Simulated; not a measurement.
With PBE in a plane-wave PAW code, SiNi₃ in the Cu3Au type structure (Pm-3m) relaxes to a = 3.506 Å. Si has 12 nearest neighbours from 2.48 Å (cuboctahedral); Ni has 12 nearest neighbours from 2.48 Å (cuboctahedral). Against the elements it lies at -0.46 eV/atom, with no fitted shifts.

Electronic character: metallic (no gap).

Measured, for comparison: a (Å) 3.510 [temperature not stated; as given in Metallic Nickel Silicides: Experiments and Theory for NiSi and First Principles Calculations for Other Phases, arXiv:1602.05840] against 3.506. The calculation is for a static lattice.

The cell was relaxed with PBE under the symmetry of its start. The run is not spin-polarised. The references are the lowest solids computed at this level, not always the standard phases.

Potentials: the earlier of the program's two PAW sets.
